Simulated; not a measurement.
**Question.** SnS in space group Pnma (No. 62; Sn on 4c, S on 4c) is relaxed with the unnamed program at the HSE06 level (PAW). What lattice parameters of the conventional cell result?

**Answer.** a = 8.622 Å, b = 3.941 Å, c = 5.912 Å.

**Question.** Give the free coordinates with the occupied sites.

**Answer.** In one choice of origin and axes:

| atom | site | symmetry | x | y | z |
|---|---|---|---|---|---|
| Sn | 4c | .m. | 0.1230 | 0.2500 | 0.8222 |
| S | 4c | .m. | 0.1765 | 0.2500 | 0.3815 |

**Question.** Is it a metal or does it have a gap at this level?

**Answer.** A gap of 0.85 eV, indirect.

Measured, for comparison: gap (eV) 1.08 [compiled measured gap; temperature not stated; as given in Manish Kothakonda, Aaron D. Kaplan, Eric B. Isaacs et al., ACS Materials Au (2022), arXiv:2208.02841] against 0.85 (0.84 with spin–orbit coupling). The calculation is for a static lattice.

Symmetry was held in the HSE06 relaxation. The volume moved by 49 % from the start of the relaxation. The hybrid was solved on a coarse mesh, the path and, where they were found, the r²SCAN edge points; its band edges are the extreme levels among these. Spin–orbit coupling is left out wherever it is not named.

Potentials: the later of the program's two PAW sets.
